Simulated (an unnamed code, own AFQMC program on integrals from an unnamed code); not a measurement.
# SiH2O (singlet): quantum Monte Carlo beside coupled cluster at scale of all distances = 1.782, cc-pVDZ

How near does AFQMC come to the top of the ladder for SiH2O (singlet)?

Computed with the unnamed code, Gaussian basis, and an in-house AFQMC program on its integrals; all values are calculated. Level: cc-pVDZ, frozen cores.

To be run: PBE (unrestricted); r2SCAN (unrestricted); PBE0 (unrestricted); B3LYP (unrestricted); wB97M-V (unrestricted); B2PLYP (unrestricted); CCSD(T) on RHF; Phaseless AFQMC, CISD trial on RHF; UHF; CCSD(T) on UHF; CCSDT(Q) on UHF; Phaseless AFQMC, CISD trial on UHF.

7 further runs of the same task are left out: 2 for a known fault of the program, 5 that didn't finish.

## 1. The system

The geometry derives from a PBE0/def2-TZVP stationary point (not a proven minimum). All distances are scaled together.

4 atoms, charge 0, spin multiplicity 1.

Atoms are counted from 1 here; the program's logs count them from 0.

No contacts short enough for the rule that draws bonds.

## 2. PBE (unrestricted)

The input, in.yaml:

```yaml
crystal:
  periodic: [false, false, false]
  atoms:
    - {symbol: Si, position_ang: [0.000000, 0.000000, 0.872635]}
    - {symbol: O, position_ang: [0.000000, 0.000000, -1.828519]}
    - {symbol: H, position_ang: [0.000000, 2.193480, 2.354705]}
    - {symbol: H, position_ang: [0.000000, -2.193480, 2.354705]}
basis:
  gaussian: {orbitals: cc-pVDZ}
magnetization: {spin_polarized: true, initial_magnetization: 0}
hamiltonian: {xc: {name: PBE}}
output: {orbitals: {seedname: orbitals}}
```

Started as:

```
> dft run in.yaml --threads 1 --pin off --events-out ev --progress --plain --max-ram 1382MiB
```

Output:

```text
Functional definition: PBE
  name "PBE"
  cite "Perdew, Burke & Ernzerhof, Phys. Rev. Lett. 77, 3865 (1996) doi:10.1103/PhysRevLett.77.3865"
  parent pbe
  parameter kappa = 0.804
  parameter beta = 0.06672455060314922
  exchange = pbe_x(kappa = kappa, mu = beta*pi^2/3)
  correlation = pbe_c(beta = beta)
489 factors; their error is unknown
mean field evaluation 1: about -9912.7719 eV, gradient 6.2e1 eV
mean field evaluation 2: about -9519.0324 eV, gradient 8.9e1 eV
mean field evaluation 4: about -9877.4299 eV, gradient 9.6e1 eV
mean field evaluation 8: about -9939.1382 eV, gradient 1.2e0 eV
mean field evaluation 16: about -9940.1076 eV, gradient 3.2e0 eV
mean field evaluation 32: about -9914.4903 eV, gradient 6.2e1 eV
mean field evaluation 64: about -9939.1718 eV, gradient 1.6e-2 eV
mean field evaluation 96: about -9940.3007 eV, gradient 9.4e-1 eV
mean field evaluation 128: about -9939.2875 eV, gradient 1.5e0 eV
mean field evaluation 160: about -9937.9403 eV, gradient 5.8e0 eV
mean field evaluation 192: about -9939.1168 eV, gradient 2.2e0 eV
mean field -9940.31933114 eV, -365.2999976288 hartree, gradient 1.7e-6 eV, S^2 1.386363; 16 other end points of the search recorded, 0 dependent functions left out
reference -9940.31936642 eV, -365.2999989254 hartree; 12, 12 occupied and 30, 30 virtual orbitals, 489 factors
Total energy: -9940.31936642 eV, -365.2999989254 hartree
```

Wall time 4.3 s (1 thread of Intel Xeon 6975P-C (Granite Rapids), shared host).

From the report: ⟨S²⟩ of the determinant 1.386 (pure singlet: 0.00). The determinant is far from a pure spin state, so its energy mixes those of several spin states (harmless only where they are near-degenerate, as at dissociation).

## 3. r2SCAN (unrestricted)

in.yaml: that of step 2 with these lines changed.

```diff
@@ -10,3 +10,2 @@
 magnetization: {spin_polarized: true, initial_magnetization: 0}
-hamiltonian: {xc: {name: PBE}}
-output: {orbitals: {seedname: orbitals}}
+hamiltonian: {xc: {name: r2SCAN}}
```

Same command.

Output (excerpt; [...] marks lines left out):

```text
Functional definition: r2SCAN
  name "r2SCAN"
  cite "Furness, Kaplan, Ning, Perdew & Sun, J. Phys. Chem. Lett. 11, 8208 (2020) doi:10.1021/acs.jpclett.0c02405"
  cite "Furness, Kaplan, Ning, Perdew & Sun, J. Phys. Chem. Lett. 11, 9248 (2020) doi:10.1021/acs.jpclett.0c03077"
  parent r2scan
[...]
489 factors; their error is unknown
[...]
mean field -9944.60615398 eV, -365.4575354625 hartree, gradient 1.9e-6 eV, S^2 1.669956; 14 other end points of the search recorded, 0 dependent functions left out
reference -9944.60616453 eV, -365.4575358504 hartree; 12, 12 occupied and 30, 30 virtual orbitals, 489 factors
Total energy: -9944.60616453 eV, -365.4575358504 hartree
```

Wall time 15 s (1 thread of Intel Xeon 6975P-C (Granite Rapids), shared host).

From the report: ⟨S²⟩ of the determinant 1.670 (pure singlet: 0.00). The determinant is far from a pure spin state, so its energy mixes those of several spin states (harmless only where they are near-degenerate, as at dissociation).

## 4. PBE0 (unrestricted)

in.yaml: that of step 3 with these lines changed.

```diff
@@ -10,2 +10,3 @@
 magnetization: {spin_polarized: true, initial_magnetization: 0}
-hamiltonian: {xc: {name: r2SCAN}}
+hamiltonian: {xc: {name: PBE0}}
+output: {orbitals: {seedname: orbitals}}
```

The command is unchanged.

Output (excerpt; [...] marks lines left out):

```text
Functional definition: PBE0
  name "PBE0"
  cite "Adamo & Barone, J. Chem. Phys. 110, 6158 (1999) doi:10.1063/1.478522"
  cite "Perdew, Burke & Ernzerhof, Phys. Rev. Lett. 77, 3865 (1996) doi:10.1103/PhysRevLett.77.3865"
  parent pbe
[...]
404 factors; integrals over basis functions are off by at most 1.0e-3 eV
[...]
mean field -9940.40164466 eV, -365.3030225950 hartree, gradient 2.1e-6 eV, S^2 1.764527; 16 other end points of the search recorded, 0 dependent functions left out
reference -9940.40167171 eV, -365.3030235889 hartree; 12, 12 occupied and 30, 30 virtual orbitals, 404 factors
Total energy: -9940.40167171 eV, -365.3030235889 hartree
```

Run time: 8 s. Hardware: 1 thread of Intel Xeon 6975P-C (Granite Rapids), shared host.

From the report: ⟨S²⟩ of the determinant 1.765 (pure singlet: 0.00). The determinant is far from a pure spin state, so its energy mixes those of several spin states (harmless only where they are near-degenerate, as at dissociation).

## 5. B3LYP (unrestricted)

in.yaml: that of step 4 with these lines changed.

```diff
@@ -10,3 +10,2 @@
 magnetization: {spin_polarized: true, initial_magnetization: 0}
-hamiltonian: {xc: {name: PBE0}}
-output: {orbitals: {seedname: orbitals}}
+hamiltonian: {xc: {name: B3LYP}}
```

Same command.

Output (excerpt; [...] marks lines left out):

```text
Functional definition: B3LYP
  name "B3LYP"
  cite "Stephens, Devlin, Chabalowski & Frisch, J. Phys. Chem. 98, 11623 (1994) doi:10.1021/j100096a001"
  cite "Becke, Phys. Rev. A 38, 3098 (1988) doi:10.1103/PhysRevA.38.3098"
  cite "Lee, Yang & Parr, Phys. Rev. B 37, 785 (1988) doi:10.1103/PhysRevB.37.785"
  cite "Vosko, Wilk & Nusair, Can. J. Phys. 58, 1200 (1980) doi:10.1139/p80-159"
[...]
404 factors; integrals over basis functions are off by at most 1.0e-3 eV
[...]
mean field -9946.88589658 eV, -365.5413144578 hartree, gradient 1.2e-5 eV, S^2 1.549153; 16 other end points of the search recorded, 0 dependent functions left out
reference -9946.88613760 eV, -365.5413233153 hartree; 12, 12 occupied and 30, 30 virtual orbitals, 404 factors
Total energy: -9946.88613760 eV, -365.5413233153 hartree
```

It took 9 s on 1 thread of Intel Xeon 6975P-C (Granite Rapids), shared host.

From the report: ⟨S²⟩ of the determinant 1.549 (pure singlet: 0.00). The determinant is far from a pure spin state, so its energy mixes those of several spin states (harmless only where they are near-degenerate, as at dissociation).

## 6. wB97M-V (unrestricted)

in.yaml: that of step 5 with these lines changed.

```diff
@@ -10,2 +10,3 @@
 magnetization: {spin_polarized: true, initial_magnetization: 0}
-hamiltonian: {xc: {name: B3LYP}}
+hamiltonian: {xc: {name: wB97M-V}}
+output: {orbitals: {seedname: orbitals}}
```

Launched as before.

Output (excerpt; [...] marks lines left out):

```text
Functional definition: wB97M-V
  name "wB97M-V"
  cite "Mardirossian & Head-Gordon, J. Chem. Phys. 144, 214110 (2016) doi:10.1063/1.4952647"
  cite "Becke, J. Chem. Phys. 107, 8554 (1997) doi:10.1063/1.475007"
  cite "Vydrov & Van Voorhis, J. Chem. Phys. 133, 244103 (2010) doi:10.1063/1.3521275"
  # Of w^i u^j: cxij and so on, Table III.
[...]
  gx(w, u) = 1 - cx + cx01*u + cx10*w
  gss(w, u) = css00 + css04*u^4 + css10*w + css20*w^2 + css43*w^4*u^3
  gos(w, u) = cos00 + cos10*w + (cos20 + cos21*u)*w^2 + (cos60 + cos61*u)*w^6
[...]
      + integral(e_c_pw_mod_opposite_spin*gos(b97_w_opposite, b97_u_opposite)) + vv10(b, c)
404 factors; integrals over basis functions are off by at most 1.0e-3 eV
128 factors; integrals over basis functions are off by at most 4.2e-5 eV
[...]
mean field -9944.22921805 eV, -365.4436833226 hartree, gradient 1.3e-6 eV, S^2 1.405445; 11 other end points of the search recorded, 0 dependent functions left out
reference -9944.22925195 eV, -365.4436845684 hartree; 12, 12 occupied and 30, 30 virtual orbitals, 404 factors
Total energy: -9944.22925195 eV, -365.4436845684 hartree
```

Wall time 22 s (1 thread of Intel Xeon 6975P-C (Granite Rapids), shared host).

From the report: ⟨S²⟩ of the determinant 1.405 (pure singlet: 0.00). The determinant is far from a pure spin state, so its energy mixes those of several spin states (harmless only where they are near-degenerate, as at dissociation).

## 7. B2PLYP (unrestricted)

in.yaml: that of step 6 with these lines changed.

```diff
@@ -10,3 +10,3 @@
 magnetization: {spin_polarized: true, initial_magnetization: 0}
-hamiltonian: {xc: {name: wB97M-V}}
-output: {orbitals: {seedname: orbitals}}
+hamiltonian: {xc: {name: B2PLYP}}
+correlation: {electrons: outside_noble_gas}
```

The command is unchanged.

Output (excerpt; [...] marks lines left out):

```text
Functional definition: B2PLYP
  name "B2PLYP"
  cite "Grimme, J. Chem. Phys. 124, 034108 (2006) doi:10.1063/1.2148954"
  cite "Becke, Phys. Rev. A 38, 3098 (1988) doi:10.1103/PhysRevA.38.3098"
  cite "Lee, Yang & Parr, Phys. Rev. B 37, 785 (1988) doi:10.1103/PhysRevB.37.785"
[...]
404 factors; integrals over basis functions are off by at most 1.0e-3 eV
[...]
mean field -9938.92958082 eV, -365.2489252468 hartree, gradient 1.8e-6 eV, S^2 2.470298; 16 other end points of the search recorded, 0 dependent functions left out
6 core orbitals not correlated: weight in the atoms' cores, before any rotation towards them, 1.000 or more for the frozen orbitals, at most 0.000 for the correlated occupied ones
reference -9938.92973085 eV, -365.2489307602 hartree; 6, 6 occupied and 30, 30 virtual orbitals, 404 factors
second order -5.90271212 eV of doubles, -0.00000000 eV of singles
Total energy: -9940.52346312 eV, -365.3074993410 hartree
```

It took 9 s on 1 thread of Intel Xeon 6975P-C (Granite Rapids), shared host.

From the report: ⟨S²⟩ of the determinant 2.470 (pure singlet: 0.00). The determinant is far from a pure spin state, so its energy mixes those of several spin states (harmless only where they are near-degenerate, as at dissociation).

## 8. CCSD(T) on RHF

in.yaml: that of step 7 with these lines changed.

```diff
@@ -9,4 +9,3 @@
   gaussian: {orbitals: cc-pVDZ}
-magnetization: {spin_polarized: true, initial_magnetization: 0}
-hamiltonian: {xc: {name: B2PLYP}}
-correlation: {electrons: outside_noble_gas}
+magnetization: {spin_polarized: false}
+correlation: {method: ccsd_t, electrons: outside_noble_gas, hamiltonian_folder: ham}
```

Same command.

Output (excerpt; [...] marks lines left out):

```text
Functional definition: HF
  name "HF"
  cite "Fock, Z. Phys. 61, 126 (1930) doi:10.1007/BF01340294"
  parent pbe
[...]
404 factors; integrals over basis functions are off by at most 1.0e-3 eV
[...]
mean field -9917.62744080 eV, -364.4660860400 hartree, gradient 2.8e-6 eV, S^2 0.000000; 17 other end points of the search recorded, 0 dependent functions left out; unrestricted orbitals would lower it
[...]
determinant -9917.62744080 eV, -364.4660860400 hartree, with singles and doubles -9926.53484709 eV, -364.7934271836 hartree
determinant -9916.98556053 eV, -364.4424973753 hartree, with singles and doubles -9925.53524297 eV, -364.7566924097 hartree
determinant -9916.91888443 eV, -364.4400470739 hartree, with singles and doubles -9925.40751543 eV, -364.7519985092 hartree
determinant -9913.32515187 eV, -364.3079798383 hartree, with singles and doubles -9924.28666438 eV, -364.7108079928 hartree
[...]
determinant -9911.16541040 eV, -364.2286108031 hartree, with singles and doubles -9923.03457677 eV, -364.6647946220 hartree
determinant -9910.64236194 eV, -364.2093891264 hartree, with singles and doubles -9921.53866714 eV, -364.6098209571 hartree
[...]
unrestricted determinant -9922.67002779 eV, -364.6513976938 hartree, S^2 2.7588
6 core orbitals not correlated: weight in the atoms' cores, before any rotation towards them, 1.000 or more for the frozen orbitals, at most 0.000 for the correlated occupied ones
reference -9917.62744080 eV, -364.4660860400 hartree; 6, 6 occupied and 30, 30 virtual orbitals, 404 factors
second order -6.68167968 eV of doubles, -0.00000000 eV of singles
cycle   1  -8.92051915 eV  change   -1.3e-2 eV  update   2.4e-2
[...]
cycle  26  -9.20259314 eV  change    1.6e-6 eV  update   4.3e-6
perturbative correction -1.04070617 eV, -0.0382452462 hartree
WARN: the results are in doubt because among natural orbitals the method converges to other amplitudes
Total energy: -9927.87074010 eV, -364.8425203462 hartree
In doubt: among natural orbitals the method converges to other amplitudes
```

Run time: 3.3 s. Hardware: 1 thread of Intel Xeon 6975P-C (Granite Rapids), shared host.

From the report: correlation -10.2433 eV; T1 0.096; largest double amplitude 0.25. The program marks this result as in doubt; its last lines say why.

This run also writes the integrals to the folder ham.

## 9. Phaseless AFQMC, CISD trial on RHF

It reads the integrals that the CCSD(T) run on this determinant wrote.

Started as:

```
> afqmc ham --method phaseless --trial cisd --walkers 60 --populations 1 --least-time 40 --time-step 0.005 --steps-per-block 50 --equilibration-blocks 40 --max-blocks 300 --target-error 0.00084 --factor-cut 1e-05 --seed 2852 --release-times 0.24,0.51,0.99,1.62,2.4 --release-step 0.03 --release-every 4 --taylor-order 6
```

Output:

```text
orbitals 36  electrons 6 6  factors 223 of 404
reference energy -364.46608604 Eh
CCSD correlation -0.33818892 Eh in 31 cycles, weight of the determinant in the CISD state 0.5079
energy of the start -364.804275 Eh
 block  time / (1/Eh)  mean weight  energy / Eh
     1     0.250  0.9986  -364.796007
     2     0.500  0.9973  -364.795535
     3     0.750  0.9977  -364.797413
     4     1.000  1.0017  -364.803727
     5     1.250  1.0025  -364.807109
     6     1.500  0.9974  -364.802596
     7     1.750  0.9977  -364.812978
     8     2.000  1.0011  -364.814142
     9     2.250  0.9996  -364.815030
    10     2.500  1.0020  -364.832119
    17     4.250  0.9990  -364.791464
    25     6.250  1.0002  -364.798289
    33     8.250  0.9968  -364.837780
    41    10.250  0.9993  -364.836246
    49    12.250  1.0037  -364.835721
    57    14.250  0.9952  -364.827111
    65    16.250  1.0020  -364.860782
    73    18.250  1.0052  -364.826809
    81    20.250  1.0005  -364.791150
    89    22.250  0.9997  -364.818980
    97    24.250  0.9962  -364.834897
   105    26.250  0.9986  -364.813272
   113    28.250  1.0005  -364.817716
   121    30.250  1.0007  -364.841116
   129    32.250  0.9999  -364.823799
   137    34.250  0.9977  -364.837084
   145    36.250  0.9990  -364.845086
   153    38.250  0.9963  -364.862093
   161    40.250  0.9963  -364.817496
   169    42.250  1.0029  -364.819205
   177    44.250  0.9969  -364.822983
   185    46.250  0.9984  -364.853000
   193    48.250  1.0005  -364.848876
   201    50.250  0.9981  -364.817084
   209    52.250  1.0018  -364.826063
   217    54.250  1.0006  -364.842303
   225    56.250  1.0010  -364.826716
   233    58.250  1.0003  -364.829500
   241    60.250  0.9995  -364.792803
   249    62.250  1.0012  -364.849712
   257    64.250  1.0024  -364.812474
   265    66.250  1.0003  -364.826476
   273    68.250  1.0014  -364.793110
   281    70.250  0.9998  -364.836863
   289    72.250  0.9993  -364.826687
   297    74.250  0.9991  -364.842765
   305    76.250  0.9949  -364.814347
   313    78.250  1.0010  -364.867991
   321    80.250  0.9948  -364.819195
   329    82.250  1.0025  -364.809855
   337    84.250  1.0034  -364.859341
blocks merged  error / Eh  count
     1  0.001141  300
     2  0.001374  150
     4  0.001577  75
     8  0.001837  37
    16  0.001815  18
    32  0.001831  9
released: time / (1/Eh)  energy / Eh  error  mean overlap
  0.24  -364.830396  0.003775  1.0017
  0.51  -364.832846  0.004203  0.9908
  0.99  -364.835993  0.006353  1.0044
  1.62  -364.835895  0.005434  1.0027
  2.40  -364.829757  0.009769  1.1338
energy -364.828708 +/- 0.001837 Eh
```

Energy -9927.4949 ± 0.0500 eV. Caveats: constraint bias not in the error; error above the target; other amplitudes.

## 10. UHF

in.yaml: that of step 8 with these lines changed.

```diff
@@ -9,3 +9,4 @@
   gaussian: {orbitals: cc-pVDZ}
-magnetization: {spin_polarized: false}
-correlation: {method: ccsd_t, electrons: outside_noble_gas, hamiltonian_folder: ham}
+magnetization: {spin_polarized: true, initial_magnetization: 0}
+hamiltonian: {xc: hf}
+output: {orbitals: {seedname: orbitals}}
```

Started as:

```
> dft run in.yaml --threads 1 --pin off --events-out ev --progress --plain --max-ram 1382MiB
```

Output (excerpt; [...] marks lines left out):

```text
Functional definition: HF
  name "HF"
  cite "Fock, Z. Phys. 61, 126 (1930) doi:10.1007/BF01340294"
  parent pbe
[...]
404 factors; integrals over basis functions are off by at most 1.0e-3 eV
[...]
mean field -9922.67002779 eV, -364.6513976938 hartree, gradient 2.9e-6 eV, S^2 2.758783; 16 other end points of the search recorded, 0 dependent functions left out
reference -9922.67002779 eV, -364.6513976938 hartree; 12, 12 occupied and 30, 30 virtual orbitals, 404 factors
Total energy: -9922.67002779 eV, -364.6513976938 hartree
```

It took 2.1 s on 1 thread of Intel Xeon 6975P-C (Granite Rapids), shared host.

From the report: ⟨S²⟩ of the determinant 2.759 (pure singlet: 0.00). The determinant is far from a pure spin state, so its energy mixes those of several spin states (harmless only where they are near-degenerate, as at dissociation).

## 11. CCSD(T) on UHF

in.yaml: that of step 10 with these lines changed.

```diff
@@ -10,3 +10,2 @@
 magnetization: {spin_polarized: true, initial_magnetization: 0}
-hamiltonian: {xc: hf}
-output: {orbitals: {seedname: orbitals}}
+correlation: {method: ccsd_t, electrons: outside_noble_gas, hamiltonian_folder: ham}
```

Same command.

Output (excerpt; [...] marks lines left out):

```text
Functional definition: HF
  name "HF"
  cite "Fock, Z. Phys. 61, 126 (1930) doi:10.1007/BF01340294"
  parent pbe
[...]
404 factors; integrals over basis functions are off by at most 1.0e-3 eV
[...]
mean field -9922.67002779 eV, -364.6513976938 hartree, gradient 2.9e-6 eV, S^2 2.758783; 73 other end points of the search recorded, 0 dependent functions left out
determinant -9922.67002779 eV, -364.6513976938 hartree, with singles and doubles -9928.16578685 eV, -364.8533631142 hartree
determinant -9922.52233706 eV, -364.6459701597 hartree, with singles and doubles -9928.04841961 eV, -364.8490499476 hartree
determinant -9922.33693056 eV, -364.6391565966 hartree, with singles and doubles -9927.88775323 eV, -364.8431455672 hartree
determinant -9922.25611068 eV, -364.6361865208 hartree, with singles and doubles -9927.77820685 eV, -364.8391198120 hartree
[...]
determinant -9921.88698045 eV, -364.6226212351 hartree, with singles and doubles -9928.23723936 eV, -364.8559889455 hartree
determinant -9921.85448377 eV, -364.6214270039 hartree, with singles and doubles -9928.15793699 eV, -364.8530746371 hartree
determinant -9920.92631455 eV, -364.5873174144 hartree, with singles and doubles -9927.93120380 eV, -364.8447423461 hartree
6 core orbitals not correlated: weight in the atoms' cores, before any rotation towards them, 1.000 or more for the frozen orbitals, at most 0.000 for the correlated occupied ones
reference -9921.88698045 eV, -364.6226212351 hartree; 6, 6 occupied and 30, 30 virtual orbitals, 404 factors
second order -4.51595593 eV of doubles, -0.00000000 eV of singles
cycle   1  -6.35025772 eV  change    1.2e-6 eV  update   7.3e-6
perturbative correction -0.37816658 eV, -0.0138973655 hartree
WARN: the results are in doubt because among natural orbitals full CI differs from the method by +0.336 eV
Total energy: -9928.61540475 eV, -364.8698862675 hartree
In doubt: among natural orbitals full CI differs from the method by +0.336 eV
```

It took 25 s on 1 thread of Intel Xeon 6975P-C (Granite Rapids), shared host.

From the report: ⟨S²⟩ of the determinant 2.429 (pure singlet: 0.00); correlation -6.7284 eV; T1 0.085; largest double amplitude 0.15. The determinant is far from a pure spin state, so its energy mixes those of several spin states (harmless only where they are near-degenerate, as at dissociation). The program marks this result as in doubt; its last lines say why.

This run also writes the integrals to the folder ham.

(Continued in part 2 of 2.)
